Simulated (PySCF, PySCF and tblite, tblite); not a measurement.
# C₃H₆O: conformers and averaged spectra, part 2 of 2

PySCF and tblite. Atoms count from 0.

### Step 8. Couplings, conformer 2: B3LYP/pcJ-1

Job settings and geometry (Å):

```
{"job": {"xc": "B3LYP", "basis": "pcJ-1", "kind": "j"}, "charge": 0, "multiplicity": 1}
O      1.309699    -0.377582    -1.073973
C      0.573173     0.315159    -0.116651
C     -0.896483     0.459629    -0.348796
C     -0.398152    -0.423399     0.758504
H      1.981598    -0.913350    -0.637187
H      1.108630     1.156271     0.320941
H     -1.297531    -0.020785    -1.226717
H     -1.367665     1.396917    -0.098405
H     -0.482706    -1.490459     0.620047
H     -0.521681    -0.097747     1.779710
```

What it wrote:

```text
coarse grid: 8064 points
cycle   1  E = -192.9933031870  dE =  5.287e-01  |g| = 6.780e-01  |ddm| = 2.380e+00
cycle   2  E = -192.9070152746  dE =  8.629e-02  |g| = 9.821e-01  |ddm| = 1.296e+00
cycle   3  E = -193.0786089962  dE = -1.716e-01  |g| = 7.818e-02  |ddm| = 8.506e-01
cycle   4  E = -193.0794495437  dE = -8.405e-04  |g| = 4.344e-02  |ddm| = 8.263e-02
cycle   5  E = -193.0798715960  dE = -4.221e-04  |g| = 4.792e-03  |ddm| = 3.490e-02
cycle   6  E = -193.0798759498  dE = -4.354e-06  |g| = 1.007e-03  |ddm| = 4.698e-03
final grid: 77064 points
cycle   7  E = -193.1222823678  dE = -1.017e-04  |g| = 5.450e-03  |ddm| = 1.512e-02
cycle   8  E = -193.1222779192  dE =  4.449e-06  |g| = 6.853e-03  |ddm| = 8.692e-03
cycle   9  E = -193.1222885084  dE = -1.059e-05  |g| = 7.123e-04  |ddm| = 5.215e-03
cycle  10  E = -193.1222885426  dE = -3.420e-08  |g| = 5.542e-04  |ddm| = 8.883e-04
cycle  11  E = -193.1222885958  dE = -5.322e-08  |g| = 2.174e-05  |ddm| = 3.897e-04
cycle  12  E = -193.1222885959  dE = -7.890e-11  |g| = 7.662e-06  |ddm| = 2.751e-05
converged SCF energy = -193.1222885959

Indirect spin-spin couplings (Hz)
  i      j    bonds     total        FC       PSO       DSO        SD
  0 O    1 C    1     22.595    22.916    -0.208    -0.113         -
  0 O    2 C    2     -7.001    -7.109     0.088     0.020         -
  0 O    3 C    2      1.040     0.677     0.333     0.030         -
  0 O    4 H    1    -71.917   -59.230   -12.369    -0.317         -
  0 O    5 H    2     -5.773    -5.400    -0.591     0.218         -
  0 O    6 H    3     -2.697    -2.633    -0.047    -0.016         -
  0 O    7 H    3     -3.435    -3.471    -0.233     0.269         -
  0 O    8 H    3     -3.767    -3.708    -0.094     0.035         -
  0 O    9 H    3      0.678     0.545    -0.158     0.291         -
  1 C    2 C    1     20.525    21.642    -1.335     0.217         -
  1 C    3 C    1     14.305    15.306    -1.218     0.216         -
  1 C    4 H    2     -2.766    -2.735     0.516    -0.547         -
  1 C    5 H    1    186.912   185.926    -0.149     1.135         -
  1 C    6 H    2     -4.377    -4.409     0.288    -0.256         -
  1 C    7 H    2     -0.194    -0.235     0.305    -0.265         -
  1 C    8 H    2     -3.299    -3.356     0.321    -0.265         -
  1 C    9 H    2     -0.017    -0.096     0.340    -0.261         -
  2 C    3 C    1     15.047    15.404    -0.527     0.170         -
  2 C    4 H    3      7.964     8.060     0.626    -0.721         -
  2 C    5 H    2      1.581     1.614     0.305    -0.338         -
  2 C    6 H    1    168.383   166.883     0.668     0.832         -
  2 C    7 H    1    166.275   164.671     0.808     0.796         -
  2 C    8 H    2     -1.944    -2.082     0.490    -0.353         -
  2 C    9 H    2     -2.494    -2.668     0.560    -0.385         -
  3 C    4 H    3      1.413     1.420     0.201    -0.208         -
  3 C    5 H    2      3.313     3.344     0.298    -0.329         -
  3 C    6 H    2     -1.991    -2.118     0.483    -0.356         -
  3 C    7 H    2     -2.450    -2.620     0.559    -0.389         -
  3 C    8 H    1    166.511   164.895     0.785     0.831         -
  3 C    9 H    1    164.213   162.553     0.864     0.795         -
  4 H    5 H    3     -0.667    -0.417     1.477    -1.727         -
  4 H    6 H    4     -1.084    -0.898     2.210    -2.397         -
  4 H    7 H    4      0.944     1.091     2.504    -2.651         -
  4 H    9 H    4     -0.453    -0.301     1.232    -1.384         -
  5 H    6 H    3      3.126     3.227     2.777    -2.878         -
  5 H    7 H    3      7.274     7.349     0.290    -0.365         -
  5 H    8 H    3      3.028     3.124     2.760    -2.857         -
  5 H    9 H    3      6.355     6.420     0.281    -0.346         -
  6 H    7 H    2     -6.922    -7.085     3.286    -3.123         -
  6 H    8 H    3     12.431    12.475     0.291    -0.335         -
  6 H    9 H    3      7.688     7.728     2.847    -2.887         -
  7 H    8 H    3      7.441     7.480     2.832    -2.871         -
  7 H    9 H    3     11.279    11.342     0.502    -0.564         -
  8 H    9 H    2     -6.570    -6.753     3.283    -3.099         -
```

Wall time 9.2 s (1 thread of Arm Neoverse V1, shared host); peak memory 0.74 GiB.

This run: HOMO -7.25 eV, LUMO 1.21 eV; dipole 1.59 D.

### Step 9. Averages: properties at KT2/pcSseg-1 in chloroform

Job settings and geometry (Å):

```
{"job": {"study": "conf", "smiles": "OC1CC1", "search": {"seed": 9481, "n_embed": 60, "ff_keep": 14, "window": 3.0, "nmax": 10, "temps": [220, 260, 298.15, 340, 380], "t_ref": 298.15, "order": 0.002}, "level": {"nmr": {"xc": "KT2", "basis": "pcSseg-1", "solvent": "chloroform"}, "sp": {"xc": "B3LYP", "basis": "def2-SVP", "solvent": "chloroform"}, "j": {"xc": "B3LYP", "basis": "pcJ-1"}}, "kind": "conf"}, "charge": 0, "multiplicity": 1}
O      1.309699    -0.377582    -1.073973
C      0.573173     0.315159    -0.116651
C     -0.896483     0.459629    -0.348796
C     -0.398152    -0.423399     0.758504
H      1.981598    -0.913350    -0.637187
H      1.108630     1.156271     0.320941
H     -1.297531    -0.020785    -1.226717
H     -1.367665     1.396917    -0.098405
H     -0.482706    -1.490459     0.620047
H     -0.521681    -0.097747     1.779710
```

What it wrote:

```text
conformer  sym    E(xTB)   E(DFT)   G(298.15 K)  weight  dipole/D
    1     Cs      0.000    1.662    2.335   0.0191    1.655
    2     C1      1.277    0.000    0.000   0.9809    1.718

mean shielding (ppm) by class
class atoms           220 K      260 K   298.15 K      340 K      380 K
  0 O  0            280.712    280.754    280.803    280.864    280.926
  1 C  1            134.973    134.965    134.956    134.944    134.933
  2 C  2,3          176.606    176.615    176.626    176.639    176.652
  3 H  4             30.086     30.097     30.111     30.128     30.145
  4 H  5             27.724     27.727     27.729     27.733     27.736
  5 H  6,8           31.125     31.127     31.129     31.131     31.134
  6 H  7,9           31.118     31.118     31.118     31.118     31.117
```

The search (ETKDG and KDG, MMFF94s, GFN2-xTB) embedded 60 structures, kept 2 distinct ones after the force field and 2 after xTB; 2 were carried on (window 3.0 kcal/mol at the search's own energies). Energies: B3LYP/def2-SVP in chloroform with D3(BJ).

The conformers at 298 K:

```
no.  group  mirror pair  ΔE xTB  ΔE DFT    ΔG  weight (%)  μ (D)  H4–O0–C1–C2 (°)      A, B, C (GHz)
  1     Cs           no    0.00    1.66  2.33         1.9   1.66              -36  16.97, 6.79, 5.96
  2     C1          yes    1.28    0.00  0.00        98.1   1.72             -142  17.04, 6.88, 5.94
```

Energies in kcal/mol. ΔG holds xTB vibrations and rotation, symmetry numbers and mirror pairs.

Weights (%) by temperature:

```
no.  220 K  260 K  298 K  340 K  380 K
  2   99.3   98.8   98.1   97.3   96.4
  1    0.7    1.2    1.9    2.7    3.6
```

How the weights hang on the way they are made:

```
                                  scheme    2   1  mean μ (D)
                         DFT free energy   98   2        1.72
            DFT energy, symmetry counted   97   3        1.72
                        DFT energy alone   94   6        1.71
            xTB energy, symmetry counted   19  81        1.67
                         xTB free energy   26  74        1.67
                   lowest conformer only  100   0        1.72
                           equal weights   50  50        1.69
conformers found from three starts alone  100   0        1.72
```

Shifts against references run at the same level (1H TMS 31.60, 13C TMS 186.2 ppm of shielding), by class of atoms, at 298 K:

```
 atoms                               environment      no. 2      no. 1    average  measured
    C1                three-membered-ring carbon       51.2       52.6       51.3      45.7
C2, C3                three-membered-ring carbon        9.6        8.1        9.6       6.8
    H5  hydrogen on a three-membered-ring carbon       3.88       3.49       3.88      3.35
    H4             hydrogen on an alcohol oxygen       1.53      -0.48       1.49         –
H7, H9  hydrogen on a three-membered-ring carbon       0.49       0.50       0.49         –
H6, H8  hydrogen on a three-membered-ring carbon       0.48       0.20       0.47         –
    O0                            alcohol oxygen  280.7 (σ)  288.0 (σ)  280.8 (σ)         –
```

Measured: solution, not stated per compound (mostly CDCl3 or CCl4); Pretsch, Buehlmann, Badertscher, Structure Determination of Organic Compounds, 4th ed. (2009).

Couplings (Hz, B3LYP/pcJ-1; one pair named for each class), from conformers that hold 100 % of the weight:

```
 pair  bonds  no. 2  no. 1  average
C1–H5      1  186.9  190.5    187.0
C2–H6      1  167.4  163.4    167.4
C2–H7      1  165.2  165.5    165.2
O0–H4      1  -71.9  -73.2    -71.9
O0–C1      1   22.6   25.0     22.6
C1–C2      1   17.4   16.7     17.4
C2–C3      1   15.1   12.1     15.0
H6–H7      2   -6.8   -8.0     -6.8
O0–H5      2   -5.8  -19.6     -6.0
C1–H6      2   -3.8   -3.6     -3.8
O0–C2      2   -3.0    0.5     -2.9
C1–H4      2   -2.8   -4.0     -2.8
C2–H9      2   -2.5   -2.8     -2.5
C2–H5      2    2.5    1.0      2.4
C2–H8      2   -2.0   -1.9     -2.0
H6–H8      3   12.4   12.6     12.4
H7–H9      3   11.3   11.9     11.3
H6–H9      3    7.6    7.6      7.6
H5–H7      3    6.8    7.5      6.8
C2–H4      3    4.7    1.1      4.6
O0–H6      3   -3.2   -2.3     -3.2
H5–H6      3    3.1    3.6      3.1
O0–H7      3   -1.4   -0.9     -1.4
H4–H6      4   -0.5   -0.3     -0.5
```

Effective distances for nuclear Overhauser effects, ⟨r⁻⁶⟩^(−1/6) over all pairs of two classes (Å): H6···H7 2.02; H4···H5 2.45; H5···H7 2.52; H4···H6 3.01; H5···H6 3.10; H4···H7 3.77.

### Step 10. What came out

What follows sums up all 2 parts.

| quantity | value |
| --- | --- |
| conformers | 2; the first in weight is no. 2 (C1), 98 % at 298 K |
| root-mean-square dipole | 1.72 D |
| averaged 13C shifts (KT2/pcSseg-1 in chloroform) | 51.3, 9.6 ppm |
| averaged 1H shifts (KT2/pcSseg-1 in chloroform) | 3.88, 1.49, 0.49, 0.47 ppm |

Conformer 2 leads with 98 % at 298 K, and its share goes from 99 % at 220 K to 96 % at 380 K. xTB puts no. 1 lowest, DFT no. 2. Against 2 measured 13C shifts the average misses by 4.2 ppm, the leading conformer alone by 4.2 ppm. Against 1 measured 1H shift the average misses by 0.52 ppm, the leading conformer alone by 0.53 ppm. Vibration is missing from the shifts, so part of that gap is not the functional's. Protons on O, N, S or Se exchange and bind to solvent, so their values hold for the lone molecule only.
